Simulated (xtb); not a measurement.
xtb input (GFN2-xTB):

```bash
xtb mol.xyz --gfn 2 --ohess tight --chrg 0 --uhf 0
```
mol.xyz:
```
4

B      0.03089772     0.02571663     0.01042203
Cl     0.03665782     1.72390821    -0.03511806
Cl     1.53609157    -0.83559435    -0.03021626
Cl    -1.48234337    -0.82863923     0.03232664
```

Output:

```
           -------------------------------------------------
          |                Calculation Setup                |
           -------------------------------------------------

           -------------------------------------------------
          |                 G F N 2 - x T B                 |
           -------------------------------------------------

        Reference                      10.1021/acs.jctc.8b01176
      * Hamiltonian:
        H0-scaling (s, p, d)           1.850000    2.230000    2.230000
        zeta-weighting                 0.500000
      * Dispersion:
        s8                             2.700000
        a1                             0.520000
        a2                             5.000000
        s9                             5.000000
      * Repulsion:
        kExp                           1.500000    1.000000
        rExp                           1.000000
      * Coulomb:
        alpha                          2.000000
        third order                    shell-resolved
        anisotropic                    true
        a3                             3.000000
        a5                             4.000000
        cn-shift                       1.200000
        cn-exp                         4.000000
        max-rad                        5.000000

          ...................................................
          :                      SETUP                      :
          :.................................................:
          :  # basis functions                  34          :
          :  # atomic orbitals                  31          :
          :  # shells                           11          :
          :  # electrons                        24          :
          :  max. iterations                   250          :
          :  Hamiltonian                  GFN2-xTB          :
          :  restarted?                      false          :
          :  GBSA solvation                  false          :
          :  PC potential                    false          :
          :  electronic temp.          300.0000000     K    :
          :  accuracy                    1.0000000          :
          :  -> integral cutoff          0.2500000E+02      :
          :  -> integral neglect         0.1000000E-07      :
          :  -> SCF convergence          0.1000000E-05 Eh   :
          :  -> wf. convergence          0.1000000E-03 e    :
          :  Broyden damping             0.4000000          :
          :  net charge                          0          :
          :  unpaired electrons                  0          :
          ...................................................

 iter      E             dE          RMSdq      gap      omega  full diag
   1    -14.7654937 -0.147655E+02  0.924E+00    6.41       0.0  T
   2    -14.8991834 -0.133690E+00  0.791E+00    3.27       1.0  T
   3    -14.9783149 -0.791315E-01  0.367E+00    4.57       1.0  T
   4    -14.9792970 -0.982090E-03  0.147E+00    4.19       1.0  T
   5    -14.9883198 -0.902278E-02  0.546E-01    4.55       1.0  T
   6    -14.9885617 -0.241896E-03  0.202E-01    4.52       1.0  T
[...]
   full:       -2.062       0.002      -2.065       0.130       0.088       4.127

           -------------------------------------------------
          |                Geometry Summary                 |
           -------------------------------------------------

      molecular mass/u    :      117.1698408
   center of mass at/Å    :        0.0302581       0.0213605      -0.0090231
  moments of inertia/u·Å² :        0.1578782E+03   0.1579646E+03   0.3158338E+03
rotational constants/cm⁻¹ :        0.1067762E+00   0.1067178E+00   0.5337501E-01

 * 3 selected distances

     #   Z          #   Z                                           value/Å
     1   5 B        2  17 Cl                                      1.7235082 (max)
     1   5 B        3  17 Cl                                      1.7232969
     1   5 B        4  17 Cl                                      1.7232760 (min)

 * 1 distinct bonds (by element types)

   Z      Z             #   av. dist./Å        max./Å        min./Å
   5 B   17 Cl          3     1.7233604     1.7235082     1.7232760

           -------------------------------------------------
          |               Frequency Printout                |
           -------------------------------------------------
 projected vibrational frequencies (cm⁻¹)
eigval :       -0.00    -0.00     0.00     0.00     0.00     0.00
eigval :      222.99   223.19   369.74   424.75   723.42   723.84
 reduced masses (amu)
   1: 34.00   2: 34.38   3: 34.99   4: 34.26   5: 33.55   6: 34.73   7: 34.16   8: 34.15
   9: 13.25  10: 35.29  11: 14.38  12: 14.38
 IR intensities (km·mol⁻¹)
   1:  0.00   2:  0.00   3:  0.00   4:  0.00   5:  0.00   6:  0.00   7:  5.86   8:  5.66
   9: 14.15  10:  0.08  11: 79.25  12: 79.21
 Raman intensities (Ä⁴*amu⁻¹)
   1:  0.00   2:  0.00   3:  0.00   4:  0.00   5:  0.00   6:  0.00   7:  0.00   8:  0.00
   9:  0.00  10:  0.00  11:  0.00  12:  0.00
 output can be read by thermo (or use thermo option).
 writing <g98.out> molden fake output.
 recommended (thermochemical) frequency scaling factor: 1.0
           -------------------------------------------------
          |             Thermodynamic Functions             |
           -------------------------------------------------

d3h symmetry found (for desy threshold:  0.10E+00) used in thermo

          ...................................................
          :                      SETUP                      :
          :.................................................:
          :  # frequencies                           6      :
Note: The following floating-point exceptions are signalling: IEEE_UNDERFLOW_FLAG IEEE_DENORMAL
normal termination of xtb
          :  # imaginary freq.                       0      :
          :  linear?                             false      :
          :  only rotor calc.                    false      :
          :  symmetry                              d3h      :
          :  rotational number                       6      :
          :  scaling factor                  1.0000000      :
          :  rotor cutoff                   50.0000000 cm⁻¹ :
          :  imag. cutoff                  -20.0000000 cm⁻¹ :
          :.................................................:

    mode    ω/cm⁻¹     T·S(HO)/kcal·mol⁻¹    T·S(FR)/kcal·mol⁻¹   T·S(vib)
   ------------------------------------------------------------------------
       1    222.99    -0.57682 ( 99.75%)    -0.61353 (  0.25%)    -0.57691
       2    223.19    -0.57634 ( 99.75%)    -0.61327 (  0.25%)    -0.57644
   ------------------------------------------------------------------------

   temp. (K)  partition function   enthalpy   heat capacity  entropy
                                   cal/mol     cal/K/mol   cal/K/mol   J/K/mol
 298.15  VIB   3.38                 1182.204      8.128      6.384
         ROT  0.357E+05              888.752      2.981     23.815
         INT  0.121E+06             2070.957     11.109     30.199
         TR   0.123E+28             1481.254      4.968     40.172
         TOT                        3552.2107    16.0769    70.3713   294.4335

       T/K    H(0)-H(T)+PV         H(T)/Eh          T*S/Eh         G(T)/Eh
   ------------------------------------------------------------------------
    298.15    0.566081E-02    0.117844E-01    0.334357E-01   -0.216513E-01
   ------------------------------------------------------------------------

         :::::::::::::::::::::::::::::::::::::::::::::::::::::
         ::                  THERMODYNAMIC                  ::
         :::::::::::::::::::::::::::::::::::::::::::::::::::::
         :: total free energy         -14.990260361799 Eh   ::
         ::.................................................::
         :: total energy              -14.968609050918 Eh   ::
         :: zero point energy           0.006123549847 Eh   ::
         :: G(RRHO) w/o ZPVE           -0.027774860728 Eh   ::
         :: G(RRHO) contrib.           -0.021651310880 Eh   ::
         :::::::::::::::::::::::::::::::::::::::::::::::::::::

optimized geometry written to: xtbopt.xyz

           -------------------------------------------------
          | TOTAL ENERGY              -14.968609050918 Eh   |
          | TOTAL ENTHALPY            -14.956824693042 Eh   |
          | TOTAL FREE ENERGY         -14.990260361799 Eh   |
          | GRADIENT NORM               0.002381389080 Eh/α |
          | HOMO-LUMO GAP               4.503263732241 eV   |
           -------------------------------------------------
########################################################################
[WARNING] Runtime exception occurred
-1- hessian_numhess: Hessian on incompletely optimized geometry!
########################################################################

------------------------------------------------------------------------
------------------------------------------------------------------------
 total:
 SCF:
 ANC optimizer:
 analytical hessian:
```
